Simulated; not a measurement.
**SiH₄S (triplet): one geometry, many settings at distance Si1–H5 along a hydrogen transfer = 1.927 Å**

Aim: run SiH₄S (triplet) at one geometry under a spread of methods and options, and see what each costs and gives.

Method: the settings change from run to run; program: unnamed code, Gaussian basis.

11 further runs of the same task are left out: 1 for a mislabelled method, 10 that didn't finish.

## 1. The geometry

The geometry derives from fragments relaxed apart (PBE0/def2-TZVP) and kept rigid, so it is no stationary point. A hydrogen atom is moved between rigid fragments.

6 atoms, charge 0, spin multiplicity 3.

Atoms are counted from 1 here; the program's logs count them from 0.

Bond lengths: Si1–H2 1.485 Å, Si1–H3 1.485 Å, Si1–H4 1.485 Å, H5–S6 1.380 Å. Angles: H2–Si1–H3 109.5°, H2–Si1–H4 109.5°, H3–Si1–H4 109.5°.

## 2. MRCISD+Q(4,6)/6-31G

Input file in.yaml:

```yaml
crystal:
  periodic: [false, false, false]
  atoms:
    - {symbol: Si, position_ang: [-1.659101, 0.000000, 0.000000]}
    - {symbol: H, position_ang: [-2.153973, 1.399708, 0.000000]}
    - {symbol: H, position_ang: [-2.153972, -0.699854, 1.212183]}
    - {symbol: H, position_ang: [-2.153973, -0.699854, -1.212182]}
    - {symbol: H, position_ang: [0.267899, 0.000000, 0.000000]}
    - {symbol: S, position_ang: [1.647899, 0.000000, 0.000000]}
basis:
  gaussian: {orbitals: 6-31G}
magnetization: {spin_polarized: false, initial_magnetization: 2}
correlation: {method: fic_mrcisd_q, electrons: valence, active_space: {window: {electrons: 4, orbitals: 6}, states: [{multiplicity: 3, weights: [0.5, 0.5, 0.5, 0.5]}, {multiplicity: 5, weights: [1]}], root: 2}}
```

Started as:

```
> dft run in.yaml --threads 1 --pin off --events-out ev --progress --plain --max-ram 2393MiB
```

What it wrote, cut to the lines that bear on the results:

```text
Functional definition: HF
  name "HF"
  cite "Fock, Z. Phys. 61, 126 (1930) doi:10.1007/BF01340294"
  parent pbe
[...]
725 factors; integrals over basis functions are off by at most 1.0e-7 eV
[...]
mean field -18737.42095710 eV, -688.5875194932 hartree, gradient 1.6e-6 eV, S^2 2.000000; 4 other end points of the search recorded, 0 dependent functions left out
reference -18737.42095710 eV, -688.5875194932 hartree; 18, 16 occupied and 16, 18 virtual orbitals, 725 factors
state -18737.40175439 eV, -688.5868138068 hartree
state -18737.20181199 eV, -688.5794660591 hartree
state -18734.68178321 eV, -688.4868567096 hartree
state -18730.77738004 eV, -688.3433725396 hartree
contracted CI cycle   1: correlation 0.00000000 eV, 0.0000000000 hartree, residual 1.21e1 eV
contracted CI cycle   2: correlation -3.08655597 eV, -0.1134288399 hartree, residual 2.14e0 eV
contracted CI cycle   3: correlation -3.20494888 eV, -0.1177796990 hartree, residual 5.26e-1 eV
contracted CI cycle   4: correlation -3.21163897 eV, -0.1180255553 hartree, residual 1.38e-1 eV
contracted CI cycle   5: correlation -3.21211390 eV, -0.1180430085 hartree, residual 4.00e-2 eV
contracted CI cycle   6: correlation -3.21215547 eV, -0.1180445362 hartree, residual 1.15e-2 eV
contracted CI cycle   7: correlation -3.21215890 eV, -0.1180446623 hartree, residual 3.70e-3 eV
contracted CI cycle   8: correlation -3.21215930 eV, -0.1180446771 hartree, residual 1.29e-3 eV
[...]
contracted CI cycle   8: correlation -3.48962308 eV, -0.1282412828 hartree, residual 3.94e-2 eV
contracted CI cycle   9: correlation -3.48970039 eV, -0.1282441239 hartree, residual 2.37e-2 eV
contracted CI cycle  10: correlation -3.48972924 eV, -0.1282451841 hartree, residual 1.51e-2 eV
contracted CI cycle  11: correlation -3.48973979 eV, -0.1282455717 hartree, residual 8.16e-3 eV
contracted CI cycle  12: correlation -3.48974253 eV, -0.1282456727 hartree, residual 3.77e-3 eV
contracted CI cycle  13: correlation -3.48974302 eV, -0.1282456905 hartree, residual 1.61e-3 eV
state -18730.77738004 eV, -688.3433725396 hartree; corrected -18734.64711872 eV, -688.4855828131 hartree
state -18730.11659401 eV, -688.3190891007 hartree
contracted CI cycle   1: correlation 0.00000000 eV, 0.0000000000 hartree, residual 1.17e1 eV
contracted CI cycle   2: correlation -2.88529142 eV, -0.1060325039 hartree, residual 2.02e0 eV
contracted CI cycle   3: correlation -3.00128010 eV, -0.1102950092 hartree, residual 5.59e-1 eV
contracted CI cycle   4: correlation -3.01013766 eV, -0.1106205188 hartree, residual 1.64e-1 eV
contracted CI cycle   5: correlation -3.01128915 eV, -0.1106628350 hartree, residual 7.98e-2 eV
contracted CI cycle   6: correlation -3.01151768 eV, -0.1106712334 hartree, residual 3.01e-2 eV
contracted CI cycle   7: correlation -3.01154735 eV, -0.1106723237 hartree, residual 1.12e-2 eV
contracted CI cycle   8: correlation -3.01155085 eV, -0.1106724524 hartree, residual 3.29e-3 eV
contracted CI cycle   9: correlation -3.01155117 eV, -0.1106724643 hartree, residual 1.11e-3 eV
state -18730.11659401 eV, -688.3190891007 hartree; corrected -18733.38978543 eV, -688.4393766670 hartree
Total energy: -18738.08244939 eV, -688.6118288865 hartree
```

Wall time 5.5 s (1 thread of Arm Neoverse V2, shared host).

From the report: 225 determinants; active occupations (of the averaged states) 1.33, 1.17, 0.99, 0.35, 0.17, 0.01.

## 3. CCSD on ROHF/cc-pVDZ

Changes to in.yaml since step 2:

```diff
@@ -10,4 +10,5 @@
 basis:
-  gaussian: {orbitals: 6-31G}
+  gaussian: {orbitals: cc-pVDZ}
 magnetization: {spin_polarized: false, initial_magnetization: 2}
-correlation: {method: fic_mrcisd_q, electrons: valence, active_space: {window: {electrons: 4, orbitals: 6}, states: [{multiplicity: 3, weights: [0.5, 0.5, 0.5, 0.5]}, {multiplicity: 5, weights: [1]}], root: 2}}
+correlation: {method: ccsd, electrons: outside_noble_gas}
+scf: {omitted_lower_state_checks: [cluster_reference]}
```

Launched as before.

What it wrote, cut to the lines that bear on the results:

```text
Functional definition: HF
  name "HF"
  cite "Fock, Z. Phys. 61, 126 (1930) doi:10.1007/BF01340294"
  parent pbe
[...]
551 factors; integrals over basis functions are off by at most 1.2e-3 eV
[...]
mean field -18740.12377895 eV, -688.6868463642 hartree, gradient 2.9e-6 eV, S^2 2.000000; 4 other end points of the search recorded, 0 dependent functions left out
10 core orbitals not correlated: weight in the atoms' cores, before any rotation towards them, 1.000 or more for the frozen orbitals, at most 0.000 for the correlated occupied ones
reference -18740.12377895 eV, -688.6868463642 hartree; 8, 6 occupied and 38, 40 virtual orbitals, 551 factors
second order -5.99899134 eV of doubles, -0.12002775 eV of singles
cycle   1  -7.05020933 eV  change   -9.3e-1 eV  update   6.9e-2
[...]
cycle   9  -7.37491438 eV  change    9.0e-6 eV  update   1.6e-5
Total energy: -18747.49869333 eV, -688.9578694688 hartree
Checks for a lower state left out: cluster_reference
```

Run time: 1.9 s. Hardware: 1 thread of Arm Neoverse V2, shared host.

From the report: correlation -7.3749 eV; T1 0.019; largest double amplitude 0.04.

## 4. HF/cc-pVDZ

Changes to in.yaml since step 3:

```diff
@@ -12,3 +12,4 @@
 magnetization: {spin_polarized: false, initial_magnetization: 2}
-correlation: {method: ccsd, electrons: outside_noble_gas}
-scf: {omitted_lower_state_checks: [cluster_reference]}
+hamiltonian: {xc: hf}
+accuracy: high
+output: {orbitals: {seedname: orbitals}}
```

Same command.

What it wrote:

```text
Functional definition: HF
  name "HF"
  cite "Fock, Z. Phys. 61, 126 (1930) doi:10.1007/BF01340294"
  parent pbe
  exchange = exact_x
  correlation = 0
1225 factors; integrals over basis functions are off by at most 3.3e-9 eV
mean field evaluation 1: about -18739.2572 eV, gradient 1.1e1 eV
mean field evaluation 2: about -18739.2646 eV, gradient 1.1e1 eV
mean field evaluation 4: about -18740.1116 eV, gradient 1.1e0 eV
mean field evaluation 8: about -18740.1238 eV, gradient 2.0e-3 eV
mean field evaluation 16: about -18740.1190 eV, gradient 1.2e0 eV
mean field evaluation 32: about -18740.1238 eV, gradient 4.9e-2 eV
mean field evaluation 64: about -18740.1238 eV, gradient 1.8e-2 eV
mean field evaluation 96: about -18740.1238 eV, gradient 1.6e-4 eV
mean field evaluation 128: about -18740.1238 eV, gradient 2.1e-5 eV
mean field -18740.12382240 eV, -688.6868479610 hartree, gradient 6.0e-8 eV, S^2 2.000000; 4 other end points of the search recorded, 0 dependent functions left out
reference -18740.12382240 eV, -688.6868479610 hartree; 18, 16 occupied and 38, 40 virtual orbitals, 1225 factors
Total energy: -18740.12382240 eV, -688.6868479610 hartree
```

Wall time 10 s (1 thread of Arm Neoverse V2, shared host).

## 5. BCCD on ROHF/cc-pVDZ

Changes to in.yaml since step 4:

```diff
@@ -12,4 +12,3 @@
 magnetization: {spin_polarized: false, initial_magnetization: 2}
-hamiltonian: {xc: hf}
+correlation: {method: bccd, electrons: outside_noble_gas, diis_vectors: 1}
 accuracy: high
-output: {orbitals: {seedname: orbitals}}
```

Launched as before.

What it wrote, cut to the lines that bear on the results:

```text
Functional definition: HF
  name "HF"
  cite "Fock, Z. Phys. 61, 126 (1930) doi:10.1007/BF01340294"
  parent pbe
[...]
1225 factors; integrals over basis functions are off by at most 3.3e-9 eV
[...]
mean field -18740.12382240 eV, -688.6868479610 hartree, gradient 1.4e-8 eV, S^2 2.000000; 9 other end points of the search recorded, 0 dependent functions left out
[...]
determinant -18740.12382240 eV, -688.6868479610 hartree, with singles and doubles -18747.49864519 eV, -688.9578676997 hartree
determinant -18737.37628179 eV, -688.5858777058 hartree, with singles and doubles -18744.80540841 eV, -688.8588930736 hartree
10 core orbitals not correlated: weight in the atoms' cores, before any rotation towards them, 1.000 or more for the frozen orbitals, at most 0.000 for the correlated occupied ones
reference -18740.12382240 eV, -688.6868479610 hartree; 8, 6 occupied and 38, 40 virtual orbitals, 1225 factors
second order -5.99903346 eV of doubles, -0.12002807 eV of singles
cycle   1  -7.37599065 eV  change   -1.2e-3 eV  update   4.6e-3
[...]
cycle  27  -7.37345100 eV  change  -1.1e-10 eV  update  8.5e-10
Total energy: -18747.49727340 eV, -688.9578172875 hartree
```

Run time: 17 s. Hardware: 1 thread of Arm Neoverse V2, shared host; peak memory 0.32 GiB.

From the report: correlation -7.3735 eV; largest double amplitude 0.04.

## 6. The runs in one table

Where basis and cores are those of an earlier UCCSDT(Q)/cc-pVDZ run (-18747.6901 eV), and the state is the same kind, the miss against it is given.

| level | correlated | functions | energy (eV) | from UCCSDT(Q) (meV) | time |
| --- | --- | --- | --- | --- | --- |
| MRCISD+Q(4,6)/6-31G (excited root 2 of an average) | valence | 34 | -18738.0824 |  | 5.5 s |
| CCSD on ROHF/cc-pVDZ | outside noble gas | 56 | -18747.4987 | 191.4 | 1.9 s |
| HF/cc-pVDZ |  | 56 | -18740.1238 | 7566.3 | 10 s |
| BCCD on ROHF/cc-pVDZ | outside noble gas | 56 | -18747.4973 | 192.8 | 17 s |

## 7. Results

| quantity | value |
| --- | --- |
| runs | 4 |
| quickest | CCSD on ROHF/cc-pVDZ, 1.9 s |
| slowest | BCCD on ROHF/cc-pVDZ, 17 s |

What this shows: Total energies in different bases, with other cores or another treatment of relativity can't be set against each other. BCCD on ROHF/cc-pVDZ took 9 times as long as CCSD on ROHF/cc-pVDZ; the jobs differ in more than the method. Among the correlated runs with a miss given, it spans +191 to +193 meV. Hartree-Fock, CASSCF and CASCI lack dynamic correlation by design.
